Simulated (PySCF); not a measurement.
# NSF3 (thiazyl trifluoride): levels of theory compared

Wanted: a comparison of 5 runs (B3LYP/def2-SVPD, BHLYP/def2-SVPD, CAM-B3LYP/def2-SVPD, M06-2X/def2-SVPD, wB97X/def2-SVPD) of NSF3 (thiazyl trifluoride). The job is set up through a Python script.

The calculation is run with PySCF 2.14.0.

## (1) Starting point

The species is NSF3 (5 atoms), meant as a singlet with charge 0. As SMILES, `N#S(F)(F)F`. The S2–F5 distance was set to 3.569 Å, away from the relaxed value. At this shape a bond of the SMILES string is far longer than usual.

Bond lengths: N1–S2 1.414 Å, S2–F3 1.622 Å, S2–F4 1.623 Å. Angles: N1–S2–F3 123.3°, N1–S2–F4 123.2°, F3–S2–F4 92.8°.

## (2) The energy at B3LYP/def2-SVPD (run 1)

File geometry.xyz:

```xyz
5

N     -1.021777    -1.572361     2.570442
S     -0.716997    -1.567991     1.189802
F      0.396463    -2.539911     0.520462
F     -1.812257    -1.896501     0.037802
F      0.499780     1.306070    -0.541380
```

File run.py:

```python
from pyscf import gto, dft

mol = gto.M(
    atom='geometry.xyz',
    basis='def2-svpd',
    spin=0,
    max_memory=1860,
    verbose=4,
    charge=0,
)

myscf = dft.RKS(mol)
myscf.xc = 'b3lyp'
myscf.grids.level = 5
myscf.conv_tol = 1e-10
myscf.kernel()
if not myscf.converged:
    myscf = myscf.newton().run(myscf.mo_coeff, myscf.mo_occ)

energy = myscf.e_tot
print('E = %.10f Eh' % energy)
```

Started as:

```bash
$ OMP_NUM_THREADS=1 python run.py
```

Output:

```text
<dir> SyntaxWarning: invalid escape sequence '\W'
  S = {(paw_set(r)[0], bool(re.search(r"spin_orbit\W+true|paw_fr", str((r.get("files") or {}).get("input") or "")) or re.search("(?i)spin.orbit\W+(value\W+)?(true|yes)|value\W+spin-orbit", json.dumps(r.get("inputs"), default=str)))) for r in records}

PySCF version 2.14.0

[... 62 lines left out ...]
WARN: HOMO -0.173257934547456 == LUMO -0.1730603367488
[... 33 lines left out ...]
SCF not converged.
SCF energy = -751.798827749461
[... 22 lines left out ...]
becke partition: Becke, JCP 88, 2547 (1988); DOI:10.1063/1.454033
pruning grids: <function nwchem_prune>
grids dens level: 5
symmetrized grids: False
atomic radii adjust function: <function treutler_atomic_radii_adjust>
small_rho_cutoff = 0
******** <class 'pyscf.dft.rks.RKS'> Newton solver flags ********
SCF tol = 1e-10
conv_tol_grad = None
max. SCF cycles = 50
direct_scf = True
direct_scf_tol = 1e-13
max_cycle_inner = 12
max_stepsize = 0.05
ah_start_tol = 1e+09
ah_level_shift = 0
ah_conv_tol = 1e-12
ah_lindep = 1e-14
ah_start_cycle = 1
ah_max_cycle = 40
ah_grad_trust_region = 2.5
kf_interval = 4
kf_trust_region = 5
canonicalization = True
Set conv_tol_grad to 1e-05
  HOMO = -0.341908145304612  LUMO = -0.298815072702194  gap/eV = 1.17262
Initial guess E= -751.798827749461  |g|= 0.000118187
macro= 0  E= -751.798827753398  delta_E= -3.93686e-09  |g|= 0.000118187  1 KF 3 JK
macro= 1  E= -751.7988277534  delta_E= -2.6148e-12  |g|= 2.55752e-06  1 KF 2 JK
Canonicalize SCF orbitals
macro X = 2  E=-751.7988277534  |g|= 2.55752e-06  total 3 KF 8 JK
converged SCF energy = -751.7988277534
E = -751.7988277534 Eh
```

It took 1.7 min on 1 thread of Arm Neoverse V1, shared host; peak memory 0.72 GiB.

## (3) The energy at BHLYP/def2-SVPD (run 2)

File input.py:

```python
from pyscf import gto, dft

system = gto.M(
    atom='''
N     -1.930879    -2.971332     4.857431
S     -1.354928    -2.963074     2.248400
F      0.749206    -4.799736     0.983531
F     -3.424669    -3.583867     0.071435
F      0.944447     2.468115    -1.023060
''',
    max_memory=1860,
    unit='bohr',
    basis='def2-svpd',
    verbose=3,
)

myscf = dft.RKS(system)
myscf.xc = 'bhandhlyp'
myscf.grids.level = 5
myscf.conv_tol = 1e-10
myscf.kernel()
if not myscf.converged:
    myscf = myscf.newton().run(myscf.mo_coeff, myscf.mo_occ)

e_final = myscf.e_tot
print('E = %.10f Eh' % e_final)
```

Started as:

```bash
$ OMP_NUM_THREADS=1 python input.py
```

Output:

```text
<dir> SyntaxWarning: invalid escape sequence '\W'
  S = {(paw_set(r)[0], bool(re.search(r"spin_orbit\W+true|paw_fr", str((r.get("files") or {}).get("input") or "")) or re.search("(?i)spin.orbit\W+(value\W+)?(true|yes)|value\W+spin-orbit", json.dumps(r.get("inputs"), default=str)))) for r in records}
converged SCF energy = -751.570504324805
E = -751.5705043248 Eh
```

Wall time 83 s (1 thread of Arm Neoverse V1, shared host); peak memory 0.63 GiB.

Run 3 isn't shown in full; the table further down has it.

## (4) A single-point energy at M06-2X/def2-SVPD (run 4)

File job.py:

```python
from pyscf import gto, dft

mol = gto.Mole()
mol.atom = '''
N       -1.021777      -1.572361       2.570442
S       -0.716997      -1.567991       1.189802
F        0.396463      -2.539911       0.520462
F       -1.812257      -1.896501       0.037802
F        0.499780       1.306070      -0.541380
'''
mol.max_memory = 1860
mol.charge = 0
mol.verbose = 4
mol.spin = 0
mol.basis = 'def2-svpd'
mol.build()

calc0 = dft.RKS(mol, xc='m06-2x')
calc0.conv_tol = 1e-10
calc0.grids.level = 5
calc0.kernel()
if not calc0.converged:
    calc0 = calc0.newton().run(calc0.mo_coeff, calc0.mo_occ)

etot = calc0.e_tot
print('E(%s) = %.9f' % ('M06-2X', etot))
```

Started as:

```bash
$ OMP_NUM_THREADS=1 python job.py
```

Output:

```text
<dir> SyntaxWarning: invalid escape sequence '\W'
  S = {(paw_set(r)[0], bool(re.search(r"spin_orbit\W+true|paw_fr", str((r.get("files") or {}).get("input") or "")) or re.search("(?i)spin.orbit\W+(value\W+)?(true|yes)|value\W+spin-orbit", json.dumps(r.get("inputs"), default=str)))) for r in records}

PySCF version 2.14.0

[... 63 lines left out ...]
WARN: HOMO -0.187114496302227 == LUMO -0.187018022594991
[... 72 lines left out ...]
converged SCF energy = -751.593961505719
E(M06-2X) = -751.593961506
```

Run time: 2.7 min. Hardware: 1 thread of Arm Neoverse V1, shared host; peak memory 0.66 GiB.

## (5) The energy at wB97X/def2-SVPD (run 5)

File calc.py:

```python
from pyscf import gto, dft

molecule = gto.Mole()
molecule.atom = [
    ('N', (-1.021777, -1.572361, 2.570442)),
    ('S', (-0.716997, -1.567991, 1.189802)),
    ('F', (0.396463, -2.539911, 0.520462)),
    ('F', (-1.812257, -1.896501, 0.037802)),
    ('F', (0.499780, 1.306070, -0.541380)),
]
molecule.verbose = 4
molecule.charge = 0
molecule.max_memory = 1860
molecule.basis = 'def2-svpd'
molecule.spin = 0
molecule.build()

myscf = dft.RKS(molecule, xc='wb97x')
myscf.conv_tol = 1e-10
myscf.grids.level = 5
myscf.kernel()
if not myscf.converged:
    myscf = myscf.newton().run(myscf.mo_coeff, myscf.mo_occ)

etot = myscf.e_tot
print('Final energy', etot)
```

Started as:

```bash
$ OMP_NUM_THREADS=1 python calc.py
```

Output:

```text
<dir> SyntaxWarning: invalid escape sequence '\W'
  S = {(paw_set(r)[0], bool(re.search(r"spin_orbit\W+true|paw_fr", str((r.get("files") or {}).get("input") or "")) or re.search("(?i)spin.orbit\W+(value\W+)?(true|yes)|value\W+spin-orbit", json.dumps(r.get("inputs"), default=str)))) for r in records}

PySCF version 2.14.0

[... 102 lines left out ...]
converged SCF energy = -751.655489799687
Final energy -751.6554897996871
```

Run time: 67 s. Hardware: 1 thread of Arm Neoverse V1, shared host; peak memory 0.63 GiB.

## (6) All runs side by side

```
run                level  energy (Eh)  dipole moment (D)  HOMO energy (eV)  LUMO energy (eV)  wall time
  1      B3LYP/def2-SVPD  -751.798828               5.28             -9.30             -8.13    1.7 min
  2      BHLYP/def2-SVPD  -751.570504               6.25             -9.95             -7.50       83 s
  3  CAM-B3LYP/def2-SVPD  -751.675365               5.99            -10.29             -7.29       98 s
  4     M06-2X/def2-SVPD  -751.593962               6.02             -9.98             -7.38    2.7 min
  5      wB97X/def2-SVPD  -751.655490               6.40            -10.89             -6.46       67 s
```

## (7) Summary of results

```
            quantity          value
 run 5: total energy  -751.65549 Eh
run 5: dipole moment         6.40 D
  run 5: HOMO energy      -10.89 eV
  run 5: LUMO energy       -6.46 eV
run 5: HOMO–LUMO gap        4.42 eV
```

**Reading.** The dipole moment (its size) runs from 5.28 D (B3LYP/def2-SVPD) to 6.40 D (wB97X/def2-SVPD). The HOMO–LUMO gap runs from 1.17 eV (B3LYP/def2-SVPD) to 4.42 eV (wB97X/def2-SVPD). Totals of different functionals can't be ranked against each other. In all runs a closed-shell determinant meets a far-stretched bond; if it breaks into open shells, such a determinant describes it badly, and no broken-symmetry solution was shown. All runs together took 8.5 min, the longest 2.7 min.
